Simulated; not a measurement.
**SiH4 (singlet): one geometry, many settings at distance Si1–H5 = 1.360 Å**

Aim: run SiH4 (singlet) at one geometry under a spread of methods and options, and see what each costs and gives.

Method: the settings change from run to run; program: unnamed code, Gaussian basis.

22 further runs of the same task are left out: 18 that didn't finish, 4 set aside as unsound or not needed.

### 1 What is computed

The geometry derives from a PBE0/def2-TZVP stationary point (not a proven minimum). One bond is set to the value named and the two fragments are kept rigid.

5 atoms, charge 0, spin multiplicity 1.

Atoms are counted from 1 here; the program's logs count them from 0.

Bond lengths: Si1–H2 1.485 Å, Si1–H3 1.485 Å, Si1–H4 1.485 Å, Si1–H5 1.360 Å. Angles: H2–Si1–H3 109.5°, H2–Si1–H4 109.5°, H2–Si1–H5 109.5°, H3–Si1–H4 109.5°, H3–Si1–H5 109.5°, H4–Si1–H5 109.5°.

### 2 CCSD(T) on RHF/def2-SVP

File in.yaml:

```yaml
crystal:
  periodic: [false, false, false]
  atoms:
    - {symbol: Si, position_ang: [0.002261, -0.002265, -0.002247]}
    - {symbol: H, position_ang: [0.858111, 0.856479, 0.854585]}
    - {symbol: H, position_ang: [-0.857288, -0.856692, 0.855197]}
    - {symbol: H, position_ang: [-0.852470, 0.853270, -0.863394]}
    - {symbol: H, position_ang: [0.788638, -0.789944, -0.783767]}
basis:
  gaussian: {orbitals: def2-SVP}
magnetization: {spin_polarized: false}
correlation: {method: ccsd_t, electrons: outside_noble_gas, diis_vectors: 4}
```

Launch:

```
> dft run in.yaml --threads 1 --pin off --events-out ev --progress --plain --max-ram 2393MiB
```

The program printed:

```text
Functional definition: HF
  name "HF"
  cite "Fock, Z. Phys. 61, 126 (1930) doi:10.1007/BF01340294"
  parent pbe
  exchange = exact_x
  correlation = 0
371 factors; integrals over basis functions are off by at most 1.2e-3 eV
mean field evaluation 1: about -7921.9716 eV, gradient 9.8e0 eV
mean field evaluation 2: about -7921.9717 eV, gradient 9.8e0 eV
mean field evaluation 4: about -7922.5285 eV, gradient 3.4e-1 eV
mean field evaluation 8: about -7922.5292 eV, gradient 3.8e-7 eV
mean field -7922.52924685 eV, -291.1475797385 hartree, gradient 4.7e-7 eV, S^2 0.000000; 0 other end points of the search recorded, 0 dependent functions left out
5 core orbitals not correlated: weight in the atoms' cores, before any rotation towards them, 1.000 or more for the frozen orbitals, at most 0.000 for the correlated occupied ones
reference -7922.52924685 eV, -291.1475797385 hartree; 4, 4 occupied and 29, 29 virtual orbitals, 371 factors
second order -3.14843683 eV of doubles, -0.00000000 eV of singles
cycle   1  -3.75231587 eV  change   -6.0e-1 eV  update   5.2e-2
cycle   2  -3.95858119 eV  change   -2.1e-1 eV  update   1.7e-2
cycle   3  -3.96164199 eV  change   -3.1e-3 eV  update   3.7e-3
cycle   4  -3.96092026 eV  change    7.2e-4 eV  update   9.5e-4
cycle   5  -3.96071992 eV  change    2.0e-4 eV  update   2.6e-4
cycle   6  -3.96069504 eV  change    2.5e-5 eV  update   4.7e-5
cycle   7  -3.96069780 eV  change   -2.8e-6 eV  update   1.2e-5
cycle   8  -3.96069643 eV  change    1.4e-6 eV  update   1.8e-6
perturbative correction -0.06375199 eV, -0.0023428424 hartree
Total energy: -7926.55369527 eV, -291.2954754901 hartree
```

Wall time 0.27 s (1 thread of Arm Neoverse V1, shared host).

From the report: correlation -4.0244 eV; T1 0.010; largest double amplitude 0.03.

### 3 CCSDTQ on RHF/STO-3G

Edit in.yaml of step 2 so:

```diff
@@ -9,4 +9,4 @@
 basis:
-  gaussian: {orbitals: def2-SVP}
+  gaussian: {orbitals: STO-3G, point_charges: [{charge: -0.50, position_ang: [4.590, 0.259, 0.787]}]}
 magnetization: {spin_polarized: false}
-correlation: {method: ccsd_t, electrons: outside_noble_gas, diis_vectors: 4}
+correlation: {method: ccsdtq, electrons: outside_noble_gas, diis_vectors: 4}
```

The command is unchanged.

The program printed (excerpt; [...] marks lines left out):

```text
Functional definition: HF
  name "HF"
  cite "Fock, Z. Phys. 61, 126 (1930) doi:10.1007/BF01340294"
  parent pbe
[...]
201 factors; integrals over basis functions are off by at most 2.7e-8 eV
[...]
mean field -7834.40610874 eV, -287.9091141449 hartree, gradient 7.7e-6 eV, S^2 0.000000; 1 other end points of the search recorded, 0 dependent functions left out
5 core orbitals not correlated: weight in the atoms' cores, before any rotation towards them, 1.000 or more for the frozen orbitals, at most 0.000 for the correlated occupied ones
reference -7834.40610874 eV, -287.9091141449 hartree; 4, 4 occupied and 4, 4 virtual orbitals, 201 factors
second order -1.21735218 eV of doubles, -0.00000000 eV of singles
cycle   1  -1.61375870 eV  change   -4.0e-1 eV  update   5.1e-2
[...]
cycle  10  -1.84698120 eV  change    1.5e-7 eV  update   7.5e-8
Total energy: -7836.25308994 eV, -287.9769894521 hartree
```

Run time: 0.28 s. Hardware: 1 thread of Arm Neoverse V1, shared host.

From the report: correlation -1.8470 eV; T1 0.003; largest double amplitude 0.08.

### 4 BCCD(T) on UHF/6-31G

Edit in.yaml of step 3 so:

```diff
@@ -9,4 +9,5 @@
 basis:
-  gaussian: {orbitals: STO-3G, point_charges: [{charge: -0.50, position_ang: [4.590, 0.259, 0.787]}]}
-magnetization: {spin_polarized: false}
-correlation: {method: ccsdtq, electrons: outside_noble_gas, diis_vectors: 4}
+  gaussian: {orbitals: 6-31G, point_charges: [{charge: 0.50, position_ang: [5.190, 0.906, 0.005]}]}
+magnetization: {spin_polarized: true, initial_magnetization: 0}
+correlation: {method: bccd_t, electrons: outside_noble_gas}
+output: {forces: true}
```

Same command.

The program printed (excerpt; [...] marks lines left out):

```text
Functional definition: HF
  name "HF"
  cite "Fock, Z. Phys. 61, 126 (1930) doi:10.1007/BF01340294"
  parent pbe
[...]
268 factors; integrals over basis functions are off by at most 1.4e-4 eV
[...]
mean field -7923.04932048 eV, -291.1666920918 hartree, gradient 2.2e-6 eV, S^2 0.000000; 0 other end points of the search recorded, 0 dependent functions left out
5 core orbitals not correlated: weight in the atoms' cores, before any rotation towards them, 1.000 or more for the frozen orbitals, at most 0.000 for the correlated occupied ones
reference -7923.04932048 eV, -291.1666920918 hartree; 4, 4 occupied and 12, 12 virtual orbitals, 268 factors
second order -1.64795701 eV of doubles, -0.00000000 eV of singles
cycle   1  -2.07061426 eV  change   -4.2e-1 eV  update   5.1e-2
[...]
cycle   8  -2.26777159 eV  change    2.9e-6 eV  update   2.0e-6
perturbative correction -0.02193416 eV, -0.0008060657 hartree
[...]
Total energy: -7925.33902623 eV, -291.2508372263 hartree
Atom 0 at     0.002261    -0.002265    -0.002247 Å, force    -1.954777     1.647017     1.669606 eV/Å
Atom 1 at     0.858111     0.856479     0.854585 Å, force     0.371972     0.359330     0.346649 eV/Å
Atom 2 at    -0.857288    -0.856692     0.855197 Å, force    -0.281476    -0.269392     0.332580 eV/Å
Atom 3 at    -0.852470     0.853270    -0.863394 Å, force    -0.280714     0.339489    -0.280524 eV/Å
Atom 4 at     0.788638    -0.789944    -0.783767 Å, force     2.148443    -2.078331    -2.071928 eV/Å
Dipole moment:    -0.030302    -0.034309    -0.025891 e Å
```

Run time: 0.55 s. Hardware: 1 thread of Arm Neoverse V1, shared host.

From the report: ⟨S²⟩ of the determinant 0.000 (pure singlet: 0.00); correlation -2.2897 eV; largest double amplitude 0.04.

### 5 BCCD on RHF/STO-3G

File in.yaml:

```yaml
crystal:
  periodic: [false, false, false]
  atoms:
    - {symbol: Si, position_ang: [0.002261, -0.002265, -0.002247]}
    - {symbol: H, position_ang: [0.858111, 0.856479, 0.854585]}
    - {symbol: H, position_ang: [-0.857288, -0.856692, 0.855197]}
    - {symbol: H, position_ang: [-0.852470, 0.853270, -0.863394]}
    - {symbol: H, position_ang: [0.788638, -0.789944, -0.783767]}
basis:
  gaussian: {orbitals: STO-3G}
magnetization: {spin_polarized: false}
hamiltonian: {pseudopotentials: {relativity: scalar}}
correlation: {method: bccd, electrons: all, diis_vectors: 2}
accuracy: high
scf: {omitted_lower_state_checks: [cluster_reference]}
```

Same command.

The program printed (excerpt; [...] marks lines left out):

```text
Functional definition: HF
  name "HF"
  cite "Fock, Z. Phys. 61, 126 (1930) doi:10.1007/BF01340294"
  parent pbe
[...]
201 factors; integrals over basis functions are off by at most 6.4e-9 eV
[...]
mean field -7846.98573500 eV, -288.3714068832 hartree, gradient 1.6e-8 eV, S^2 0.000000; 0 other end points of the search recorded, 0 dependent functions left out
reference -7846.98573500 eV, -288.3714068832 hartree; 9, 9 occupied and 4, 4 virtual orbitals, 201 factors
second order -1.31169070 eV of doubles, -0.00000000 eV of singles
cycle   1  -1.70191940 eV  change   -3.9e-1 eV  update   5.1e-2
[...]
cycle  16  -1.91953154 eV  change   5.6e-11 eV  update   1.2e-9
Total energy: -7848.90526654 eV, -288.4419483661 hartree
Relativity: scalar
Checks for a lower state left out: cluster_reference
```

Run time: 0.21 s. Hardware: 1 thread of Arm Neoverse V1, shared host.

From the report: correlation -1.9195 eV; largest double amplitude 0.08.

### 6 BCCD(T) on RHF/6-31G

Edit in.yaml of step 5 so:

```diff
@@ -9,7 +9,5 @@
 basis:
-  gaussian: {orbitals: STO-3G}
+  gaussian: {orbitals: 6-31G, fitting: {mean_field: def2-universal-jkfit}}
 magnetization: {spin_polarized: false}
-hamiltonian: {pseudopotentials: {relativity: scalar}}
-correlation: {method: bccd, electrons: all, diis_vectors: 2}
-accuracy: high
+correlation: {method: bccd_t, electrons: all}
 scf: {omitted_lower_state_checks: [cluster_reference]}
```

Launched as before.

The program printed (excerpt; [...] marks lines left out):

```text
Functional definition: HF
  name "HF"
  cite "Fock, Z. Phys. 61, 126 (1930) doi:10.1007/BF01340294"
  parent pbe
[...]
200 factors; integrals over basis functions are off by at most 8.1e-2 eV
[...]
mean field -7923.04844151 eV, -291.1666597902 hartree, gradient 8.8e-7 eV, S^2 0.000000; 0 other end points of the search recorded, 0 dependent functions left out
reference -7923.04844151 eV, -291.1666597902 hartree; 9, 9 occupied and 12, 12 virtual orbitals, 200 factors
second order -1.74031526 eV of doubles, -0.00000000 eV of singles
cycle   1  -2.15777054 eV  change   -4.2e-1 eV  update   5.1e-2
[...]
cycle   8  -2.35571089 eV  change    7.3e-7 eV  update   2.2e-6
perturbative correction -0.02519633 eV, -0.0009259482 hartree
Total energy: -7925.42934873 eV, -291.2541565169 hartree
Checks for a lower state left out: cluster_reference
```

Wall time 0.21 s (1 thread of Arm Neoverse V1, shared host).

From the report: correlation -2.3809 eV; largest double amplitude 0.04.

### 7 CCSDT on UHF/6-31G

Edit in.yaml of step 6 so:

```diff
@@ -9,5 +9,5 @@
 basis:
-  gaussian: {orbitals: 6-31G, fitting: {mean_field: def2-universal-jkfit}}
-magnetization: {spin_polarized: false}
-correlation: {method: bccd_t, electrons: all}
+  gaussian: {orbitals: 6-31G}
+magnetization: {spin_polarized: true, initial_magnetization: 0}
+correlation: {method: ccsdt, electrons: outside_noble_gas}
 scf: {omitted_lower_state_checks: [cluster_reference]}
```

Same command.

The program printed (excerpt; [...] marks lines left out):

```text
Functional definition: HF
  name "HF"
  cite "Fock, Z. Phys. 61, 126 (1930) doi:10.1007/BF01340294"
  parent pbe
[...]
461 factors; integrals over basis functions are off by at most 3.6e-8 eV
[...]
mean field -7923.04840255 eV, -291.1666583585 hartree, gradient 2.2e-6 eV, S^2 0.000000; 0 other end points of the search recorded, 0 dependent functions left out
5 core orbitals not correlated: weight in the atoms' cores, before any rotation towards them, 1.000 or more for the frozen orbitals, at most 0.000 for the correlated occupied ones
reference -7923.04840255 eV, -291.1666583585 hartree; 4, 4 occupied and 12, 12 virtual orbitals, 461 factors
second order -1.64733708 eV of doubles, -0.00000000 eV of singles
cycle   1  -2.06656894 eV  change   -4.2e-1 eV  update   5.2e-2
[...]
cycle  10  -2.29620713 eV  change   -4.0e-7 eV  update   1.9e-7
Total energy: -7925.34460968 eV, -291.2510424140 hartree
Checks for a lower state left out: cluster_reference
```

Wall time 0.94 s (1 thread of Arm Neoverse V1, shared host).

From the report: ⟨S²⟩ of the determinant 0.000 (pure singlet: 0.00); correlation -2.2962 eV; T1 0.008; largest double amplitude 0.04.

### 8 NEVPT4(SD)(8,5)/6-31G

Edit in.yaml of step 7 so:

```diff
@@ -10,4 +10,2 @@
   gaussian: {orbitals: 6-31G}
-magnetization: {spin_polarized: true, initial_magnetization: 0}
-correlation: {method: ccsdt, electrons: outside_noble_gas}
-scf: {omitted_lower_state_checks: [cluster_reference]}
+correlation: {method: fic_nevpt4_sd, electrons: outside_noble_gas, active_space: {window: {electrons: 8, orbitals: 5}, states: [{multiplicity: 1, weights: [1, 0.5]}]}}
```

Launched as before.

The program printed:

```text
Functional definition: HF
  name "HF"
  cite "Fock, Z. Phys. 61, 126 (1930) doi:10.1007/BF01340294"
  parent pbe
  exchange = exact_x
  correlation = 0
461 factors; integrals over basis functions are off by at most 3.6e-8 eV
mean field evaluation 1: about -7922.7370 eV, gradient 7.4e0 eV
mean field evaluation 2: about -7922.7406 eV, gradient 7.4e0 eV
mean field evaluation 4: about -7923.0480 eV, gradient 1.8e-1 eV
mean field evaluation 8: about -7923.0484 eV, gradient 2.8e-4 eV
mean field -7923.04840255 eV, -291.1666583585 hartree, gradient 1.3e-6 eV, S^2 0.000000; 0 other end points of the search recorded, 0 dependent functions left out
reference -7923.04840255 eV, -291.1666583585 hartree; 9, 9 occupied and 12, 12 virtual orbitals, 461 factors
state -7923.10386030 eV, -291.1686963933 hartree
state -7911.91232305 eV, -290.7574149854 hartree
state -7923.10386030 eV, -291.1686963933 hartree; corrected -7925.18003248 eV, -291.2449943137 hartree
state -7911.91232305 eV, -290.7574149854 hartree; corrected -7914.71068387 eV, -290.8602528485 hartree
Total energy: -7921.69024961 eV, -291.1167471586 hartree
```

It took 0.57 s on 1 thread of Arm Neoverse V1, shared host.

From the report: 25 determinants; active occupations (of the averaged states) 2.00, 2.00, 2.00, 1.67, 0.34.

### 9 CCSD on UHF/STO-3G

Edit in.yaml of step 8 so:

```diff
@@ -9,3 +9,5 @@
 basis:
-  gaussian: {orbitals: 6-31G}
-correlation: {method: fic_nevpt4_sd, electrons: outside_noble_gas, active_space: {window: {electrons: 8, orbitals: 5}, states: [{multiplicity: 1, weights: [1, 0.5]}]}}
+  gaussian: {orbitals: STO-3G}
+magnetization: {spin_polarized: true, initial_magnetization: 0}
+correlation: {method: ccsd, electrons: outside_noble_gas}
+output: {forces: true}
```

Same command.

The program printed (excerpt; [...] marks lines left out):

```text
Functional definition: HF
  name "HF"
  cite "Fock, Z. Phys. 61, 126 (1930) doi:10.1007/BF01340294"
  parent pbe
[...]
141 factors; integrals over basis functions are off by at most 3.2e-5 eV
[...]
mean field -7834.39832987 eV, -287.9088282766 hartree, gradient 3.6e-6 eV, S^2 0.000000; 0 other end points of the search recorded, 0 dependent functions left out
5 core orbitals not correlated: weight in the atoms' cores, before any rotation towards them, 1.000 or more for the frozen orbitals, at most 0.000 for the correlated occupied ones
reference -7834.39832987 eV, -287.9088282766 hartree; 4, 4 occupied and 4, 4 virtual orbitals, 141 factors
second order -1.21765161 eV of doubles, -0.00000000 eV of singles
cycle   1  -1.61427438 eV  change   -4.0e-1 eV  update   5.1e-2
[...]
cycle   7  -1.83392701 eV  change   -1.3e-6 eV  update   2.0e-6
[...]
Total energy: -7836.23225687 eV, -287.9762238510 hartree
Atom 0 at     0.002261    -0.002265    -0.002247 Å, force    -2.059652     2.063064     2.046930 eV/Å
Atom 1 at     0.858111     0.856479     0.854585 Å, force    -0.550648    -0.528585    -0.527475 eV/Å
Atom 2 at    -0.857288    -0.856692     0.855197 Å, force     0.529111     0.549771    -0.527859 eV/Å
Atom 3 at    -0.852470     0.853270    -0.863394 Å, force     0.526079    -0.526565     0.553909 eV/Å
Atom 4 at     0.788638    -0.789944    -0.783767 Å, force     1.555110    -1.557686    -1.545505 eV/Å
Dipole moment:     0.005273    -0.005282    -0.005240 e Å
```

It took 0.18 s on 1 thread of Arm Neoverse V1, shared host.

From the report: ⟨S²⟩ of the determinant 0.000 (pure singlet: 0.00); correlation -1.8339 eV; T1 0.003; largest double amplitude 0.08.

### 10 MRCISD+Q(relaxed)(4,2)/6-31G

Edit in.yaml of step 9 so:

```diff
@@ -9,5 +9,3 @@
 basis:
-  gaussian: {orbitals: STO-3G}
-magnetization: {spin_polarized: true, initial_magnetization: 0}
-correlation: {method: ccsd, electrons: outside_noble_gas}
-output: {forces: true}
+  gaussian: {orbitals: 6-31G}
+correlation: {method: fic_mrcisd_q_relaxed, electrons: all, active_space: {window: {electrons: 4, orbitals: 2}}}
```

Launched as before.

The program printed (excerpt; [...] marks lines left out):

```text
Functional definition: HF
  name "HF"
  cite "Fock, Z. Phys. 61, 126 (1930) doi:10.1007/BF01340294"
  parent pbe
[...]
268 factors; integrals over basis functions are off by at most 1.8e-4 eV
[...]
mean field -7923.04825460 eV, -291.1666529217 hartree, gradient 1.3e-6 eV, S^2 0.000000; 0 other end points of the search recorded, 0 dependent functions left out
reference -7923.04825460 eV, -291.1666529217 hartree; 9, 9 occupied and 12, 12 virtual orbitals, 268 factors
state -7923.04825460 eV, -291.1666529217 hartree
contracted CI cycle   1: correlation 0.00000000 eV, 0.0000000000 hartree, residual 1.13e1 eV
contracted CI cycle   2: correlation -2.17698729 eV, -0.0800028074 hartree, residual 2.62e0 eV
contracted CI cycle   3: correlation -2.26319536 eV, -0.0831708953 hartree, residual 8.62e-1 eV
contracted CI cycle   4: correlation -2.27039510 eV, -0.0834354812 hartree, residual 1.54e-1 eV
contracted CI cycle   5: correlation -2.27077121 eV, -0.0834493028 hartree, residual 3.53e-2 eV
contracted CI cycle   6: correlation -2.27078695 eV, -0.0834498812 hartree, residual 9.07e-3 eV
contracted CI cycle   7: correlation -2.27078780 eV, -0.0834499126 hartree, residual 2.34e-3 eV
contracted CI cycle   8: correlation -2.27078786 eV, -0.0834499146 hartree, residual 5.81e-4 eV
state -7923.04825460 eV, -291.1666529217 hartree; corrected -7925.44236568 eV, -291.2546348811 hartree
WARN: 2 active orbitals are nearly empty or full. The corrections depend on them more than the energy does, and are more stable in an active space without them
Total energy: -7925.44236568 eV, -291.2546348811 hartree
```

It took 0.45 s on 1 thread of Arm Neoverse V1, shared host.

From the report: 1 determinant; active occupations 2.00, 2.00. The report marks this result as in doubt.

### 11 All runs side by side

Where basis and cores are those of an earlier FCI/6-31G run (-7925.3454 eV), and the state is the same kind, the miss against it is given. † marks a result that the program doubts.

```
                                         level         correlated  functions  energy (eV)  from FCI (meV)    time
                       CCSD(T) on RHF/def2-SVP  outside noble gas         38   -7926.5537                  0.27 s
  CCSDTQ on RHF/STO-3G (beside a point charge)  outside noble gas         13   -7836.2531                  0.28 s
  BCCD(T) on UHF/6-31G (beside a point charge)  outside noble gas         21   -7925.3390                  0.55 s
           BCCD on RHF/STO-3G (relativity set)                all         13   -7848.9053                  0.21 s
                          BCCD(T) on RHF/6-31G                all         21   -7925.4293                  0.21 s
                            CCSDT on UHF/6-31G  outside noble gas         21   -7925.3446             0.8  0.94 s
NEVPT4(SD)(8,5)/6-31G (mean of several states)  outside noble gas         21   -7921.6902                  0.57 s
                            CCSD on UHF/STO-3G  outside noble gas         13   -7836.2323                  0.18 s
                MRCISD+Q(relaxed)(4,2)/6-31G †                all         21   -7925.4424                  0.45 s
```

### 12 Summary of results

| quantity | value |
| --- | --- |
| runs | 9 |
| quickest | CCSD on UHF/STO-3G, 0.18 s |
| slowest | CCSDT on UHF/6-31G, 0.94 s |

**Reading.** Total energies in different bases, with other cores or another treatment of relativity can't be set against each other. CCSDT on UHF/6-31G took 5 times as long as CCSD on UHF/STO-3G; the jobs differ in more than the method.
